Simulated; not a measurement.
# Diborane mono F (B2H5F): one molecule under many settings

How do the results and run time of diborane mono F (B2H5F) respond when the settings are drawn wide?

Computed with an electronic-structure code, Gaussian basis. Level: the settings change from run to run.

**1. The relaxed structure**

The geometry comes from an earlier relaxation with PBE-D4 in a triple-zeta def2 set; it is a stationary point, not always the lowest conformer.

8 atoms, charge 0, spin multiplicity 1.

Atoms are counted from 1 here; the program's logs count them from 0.

Bond lengths: B1–F2 1.349 Å, B1–H3 1.200 Å, B1–H4 1.371 Å, B1–B5 1.772 Å, B1–H8 1.370 Å, H4–B5 1.295 Å, B5–H6 1.196 Å, B5–H7 1.197 Å, B5–H8 1.295 Å. Angles: F2–B1–H3 119.9°, F2–B1–H4 111.3°, F2–B1–B5 119.4°, F2–B1–H8 111.3°, H3–B1–H4 109.0°, H3–B1–B5 120.8°, H3–B1–H8 109.0°, H4–B1–B5 46.5°, H4–B1–H8 93.0°, B5–B1–H8 46.5°, B1–H4–B5 83.3°, B1–B5–H4 50.2°, B1–B5–H6 118.7°, B1–B5–H7 117.8°, B1–B5–H8 50.2°, H4–B5–H6 109.6°, H4–B5–H7 105.7°, H4–B5–H8 100.2° and more.

**2. revPBE/aug-cc-pVDZ**

This run has multiplicity 3, atoms shaken by 0.03 Å.

in.yaml

```yaml
crystal:
  periodic: [false, false, false]
  atoms:
    - {symbol: B, position_ang: [-0.105395, 0.891248, -0.184453]}
    - {symbol: F, position_ang: [-0.239334, 1.202071, -1.504975]}
    - {symbol: H, position_ang: [-0.162679, 1.712526, 0.601737]}
    - {symbol: H, position_ang: [1.033426, 0.078249, 0.046173]}
    - {symbol: B, position_ang: [0.127810, -0.830336, 0.154378]}
    - {symbol: H, position_ang: [0.175870, -1.681145, -0.626284]}
    - {symbol: H, position_ang: [0.214054, -1.113522, 1.365039]}
    - {symbol: H, position_ang: [-0.996025, -0.195004, 0.057949]}
basis:
  gaussian: {orbitals: aug-cc-pVDZ}
magnetization: {spin_polarized: true, initial_magnetization: 2}
hamiltonian: {xc: {name: revPBE}}
output: {forces: true}
```

The run is started by

```console
dft run in.yaml --threads 4 --pin off --events-out ev --progress --plain --max-ram 3916MiB
```

What it wrote:

```text
Functional definition: revPBE
  name "revPBE"
  cite "Zhang & Yang, Phys. Rev. Lett. 80, 890 (1998) doi:10.1103/PhysRevLett.80.890"
  cite "Perdew, Burke & Ernzerhof, Phys. Rev. Lett. 77, 3865 (1996) doi:10.1103/PhysRevLett.77.3865"
  parameter kappa = 1.245
  parameter beta = 0.06672455060314922
  exchange = pbe_x(kappa = kappa, mu = beta*pi^2/3)
  correlation = pbe_c(beta = beta)
914 factors; their error is unknown
mean field evaluation 1: about -4134.8184 eV, gradient 3.6e1 eV
mean field evaluation 2: about -4113.4872 eV, gradient 6.8e1 eV
mean field evaluation 4: about -4139.9025 eV, gradient 2.2e1 eV
mean field evaluation 8: about -4143.8378 eV, gradient 5.7e0 eV
mean field evaluation 16: about -4144.0545 eV, gradient 9.3e-4 eV
mean field evaluation 32: about -4139.7239 eV, gradient 1.4e1 eV
mean field evaluation 64: about -4143.9377 eV, gradient 1.7e-5 eV
mean field -4144.05445318 eV, -152.2911922135 hartree, gradient 3.4e-6 eV, S^2 2.004158; 8 other end points of the search recorded, 0 dependent functions left out
the calculation of the forces begins
reference -4144.05457888 eV, -152.2911968327 hartree; 13, 11 occupied and 101, 103 virtual orbitals, 914 factors
Total energy: -4144.05457888 eV, -152.2911968327 hartree
Atom 0 at    -0.105395     0.891248    -0.184453 Å, force    -0.160952    -0.186965    -0.945332 eV/Å
Atom 1 at    -0.239334     1.202071    -1.504975 Å, force    -0.013906     0.105936    -1.392537 eV/Å
Atom 2 at    -0.162679     1.712526     0.601737 Å, force    -0.119147     1.780351     1.838035 eV/Å
Atom 3 at     1.033426     0.078249     0.046173 Å, force     0.571073     0.413096     0.328551 eV/Å
Atom 4 at     0.127810    -0.830336     0.154378 Å, force    -0.079245    -2.054408     0.042818 eV/Å
Atom 5 at     0.175870    -1.681145    -0.626284 Å, force     0.142477    -0.657734    -0.996914 eV/Å
Atom 6 at     0.214054    -1.113522     1.365039 Å, force    -0.025309     0.363877     0.552315 eV/Å
Atom 7 at    -0.996025    -0.195004     0.057949 Å, force    -0.314991     0.235846     0.573064 eV/Å
Dipole moment:    -0.001155     0.069618     0.229678 e Å
```

Wall time 4.3 s (4 threads of Arm Neoverse V2, shared host).

Largest force 2.562 eV/Å, dipole 1.15 D, ⟨S²⟩ 2.004.

**3. r2SCANh/aug-cc-pVDZ**

Options: D4 dispersion.

in.yaml

```yaml
crystal:
  periodic: [false, false, false]
  atoms:
    - {symbol: B, position_ang: [-0.129383, 0.845430, -0.217483]}
    - {symbol: F, position_ang: [-0.257679, 1.172365, -1.519515]}
    - {symbol: H, position_ang: [-0.190502, 1.700559, 0.622278]}
    - {symbol: H, position_ang: [0.992865, 0.088569, -0.001971]}
    - {symbol: B, position_ang: [0.130459, -0.849090, 0.231838]}
    - {symbol: H, position_ang: [0.186145, -1.671502, -0.635201]}
    - {symbol: H, position_ang: [0.240874, -1.107683, 1.394971]}
    - {symbol: H, position_ang: [-0.972768, -0.178648, 0.125082]}
basis:
  gaussian: {orbitals: aug-cc-pVDZ}
hamiltonian: {xc: {name: r2SCANh}, dispersion: d4}
scf: {omitted_lower_state_checks: [starts]}
```

Launched as before.

What it wrote:

```text
Functional definition: r2SCANh
  name "r2SCANh"
  cite "Bursch, Neugebauer, Ehlert & Grimme, J. Chem. Phys. 156, 134105 (2022) doi:10.1063/5.0086040"
  cite "Furness, Kaplan, Ning, Perdew & Sun, J. Phys. Chem. Lett. 11, 8208 (2020) doi:10.1021/acs.jpclett.0c02405"
  cite "Furness, Kaplan, Ning, Perdew & Sun, J. Phys. Chem. Lett. 11, 9248 (2020) doi:10.1021/acs.jpclett.0c03077"
  parent r2scan
  parameter a = 0.1
  parameter k0 = 0.174
  parameter k1 = 0.065
  parameter a1 = 4.9479
  exchange = (1 - a)*r2scan_x(k0 = k0, k1 = k1, a1 = a1) + a*exact_x
  correlation = r2scan_c
these checks for a lower state are left out or cut short: starts
914 factors; their error is unknown
mean field evaluation 1: about -4146.7103 eV, gradient 3.4e1 eV
mean field evaluation 2: about -4147.4728 eV, gradient 3.2e1 eV
mean field evaluation 4: about -4149.7714 eV, gradient 1.1e0 eV
mean field evaluation 8: about -4149.7616 eV, gradient 1.8e-1 eV
mean field -4149.76171072 eV, -152.5009300595 hartree, gradient 1.2e-5 eV, S^2 0.000000; 0 other end points of the search recorded, 0 dependent functions left out
reference -4149.76173047 eV, -152.5009307851 hartree; 12, 12 occupied and 102, 102 virtual orbitals, 914 factors
Total energy: -4149.78207461 eV, -152.5016784187 hartree
Checks for a lower state left out: starts
```

It took 1.3 s on 4 threads of Arm Neoverse V2, shared host.

**4. BLYP/def2-TZVP**

This run has D3(BJ) with three-body dispersion, the search for lower states set to off.

Edit in.yaml of step 3 so:

```diff
@@ -12,4 +12,5 @@
 basis:
-  gaussian: {orbitals: aug-cc-pVDZ}
-hamiltonian: {xc: {name: r2SCANh}, dispersion: d4}
-scf: {omitted_lower_state_checks: [starts]}
+  gaussian: {orbitals: def2-TZVP}
+hamiltonian: {xc: {name: BLYP}, dispersion: d3bjatm}
+scf: {lower_state_search: off}
+output: {forces: true}
```

Same command.

What it wrote:

```text
Functional definition: BLYP
  name "BLYP"
  cite "Becke, Phys. Rev. A 38, 3098 (1988) doi:10.1103/PhysRevA.38.3098"
  cite "Lee, Yang & Parr, Phys. Rev. B 37, 785 (1988) doi:10.1103/PhysRevB.37.785"
  parameter beta = 0.0042
  parameter a = 0.04918
  parameter b = 0.132
  parameter c = 0.2533
  parameter d = 0.349
  exchange = b88_x(beta = beta)
  correlation = lyp_c(a = a, b = b, c = c, d = d)
these checks for a lower state are left out or cut short: stability, starts, cluster_reference, orbital_swaps, neighbouring_geometries, increment
714 factors; their error is unknown
mean field evaluation 1: about -4147.8344 eV, gradient 4.1e1 eV
mean field evaluation 2: about -4146.2175 eV, gradient 5.2e1 eV
mean field evaluation 4: about -4152.2005 eV, gradient 3.0e0 eV
mean field evaluation 8: about -4152.2209 eV, gradient 2.3e-2 eV
mean field evaluation 16: about -4152.2091 eV, gradient 9.4e-5 eV
mean field -4152.20912641 eV, -152.5908709270 hartree, gradient 8.9e-6 eV, S^2 0.000000; 0 other end points of the search recorded, 0 dependent functions left out
the calculation of the forces begins
reference -4152.20944695 eV, -152.5908827068 hartree; 12, 12 occupied and 111, 111 virtual orbitals, 714 factors
Total energy: -4152.41812368 eV, -152.5985514351 hartree
Atom 0 at    -0.129383     0.845430    -0.217483 Å, force    -0.006092     0.185735     0.194247 eV/Å
Atom 1 at    -0.257679     1.172365    -1.519515 Å, force    -0.016528     0.044176    -0.137730 eV/Å
Atom 2 at    -0.190502     1.700559     0.622278 Å, force     0.003210    -0.087505    -0.100116 eV/Å
Atom 3 at     0.992865     0.088569    -0.001971 Å, force    -0.121886    -0.000957    -0.000657 eV/Å
Atom 4 at     0.130459    -0.849090     0.231838 Å, force     0.037415    -0.234437     0.075688 eV/Å
Atom 5 at     0.186145    -1.671502    -0.635201 Å, force    -0.003435     0.069963     0.099478 eV/Å
Atom 6 at     0.240874    -1.107683     1.394971 Å, force    -0.007081    -0.007277    -0.115809 eV/Å
Atom 7 at    -0.972768    -0.178648     0.125082 Å, force     0.114397     0.030301    -0.015101 eV/Å
Dipole moment:     0.011067    -0.004788     0.163987 e Å
Checks for a lower state left out: stability, starts, cluster_reference, orbital_swaps, neighbouring_geometries, increment
```

It took 0.45 s on 4 threads of Arm Neoverse V2, shared host.

Largest force 0.269 eV/Å, dipole 0.79 D.

**5. rPW86-PBE/def2-mTZVP**

Options: atoms shaken by 0.03 Å, relativity set to none.

in.yaml

```yaml
crystal:
  periodic: [false, false, false]
  atoms:
    - {symbol: B, position_ang: [-0.196812, 0.840534, -0.237907]}
    - {symbol: F, position_ang: [-0.245581, 1.181858, -1.567922]}
    - {symbol: H, position_ang: [-0.182649, 1.681068, 0.640165]}
    - {symbol: H, position_ang: [1.013589, 0.118527, -0.014827]}
    - {symbol: B, position_ang: [0.147584, -0.836391, 0.289676]}
    - {symbol: H, position_ang: [0.226034, -1.652744, -0.618395]}
    - {symbol: H, position_ang: [0.170539, -1.062054, 1.435228]}
    - {symbol: H, position_ang: [-0.974253, -0.186324, 0.131182]}
basis:
  gaussian: {orbitals: def2-mTZVP}
hamiltonian: {xc: {name: rPW86-PBE}, pseudopotentials: {relativity: none}}
```

The command is unchanged.

What it wrote:

```text
Functional definition: rPW86-PBE
  name "rPW86-PBE"
  cite "Murray, Lee & Langreth, J. Chem. Theory Comput. 5, 2754 (2009) doi:10.1021/ct900365q"
  cite "Perdew, Burke & Ernzerhof, Phys. Rev. Lett. 77, 3865 (1996) doi:10.1103/PhysRevLett.77.3865"
  parent pbe
  exchange = rpw86_x
  correlation = pbe_c
711 factors; their error is unknown
mean field evaluation 1: about -4157.6915 eV, gradient 4.0e1 eV
mean field evaluation 2: about -4156.4397 eV, gradient 5.0e1 eV
mean field evaluation 4: about -4161.5029 eV, gradient 2.5e0 eV
mean field evaluation 8: about -4161.5193 eV, gradient 1.9e-2 eV
mean field evaluation 16: about -4161.4924 eV, gradient 3.9e-5 eV
mean field -4161.49236325 eV, -152.9320235885 hartree, gradient 3.9e-5 eV, S^2 0.000000; 0 other end points of the search recorded, 0 dependent functions left out
reference -4161.49246999 eV, -152.9320275113 hartree; 12, 12 occupied and 60, 60 virtual orbitals, 711 factors
Total energy: -4161.49246999 eV, -152.9320275113 hartree
```

Run time: 0.85 s. Hardware: 4 threads of Arm Neoverse V2, shared host.

**6. All runs side by side**

```
               level  charge  multiplicity  geometry  functions  energy (eV)    time
  revPBE/aug-cc-pVDZ       0             3    shaken        114    -4144.055   4.3 s
 r2SCANh/aug-cc-pVDZ       0             1   relaxed        114    -4149.782   1.3 s
      BLYP/def2-TZVP       0             1   relaxed        123    -4152.418  0.45 s
rPW86-PBE/def2-mTZVP       0             1    shaken         72    -4161.492  0.85 s
```

**7. Outcome**

| quantity | value |
| --- | --- |
| runs | 4 |
| quickest | BLYP/def2-TZVP, 0.45 s |
| slowest | revPBE/aug-cc-pVDZ, 4.3 s |
| spread of total energies, same state and geometry | 2.6 eV |

In words: Run time spans a factor of 9, from BLYP/def2-TZVP to revPBE/aug-cc-pVDZ. The jobs differ in tasks and options as well as level. At the PBE-D4/def2-TZVP geometry and in the same state, the sound runs without point charges leave forces up to 0.27 eV/Å (BLYP/def2-TZVP).
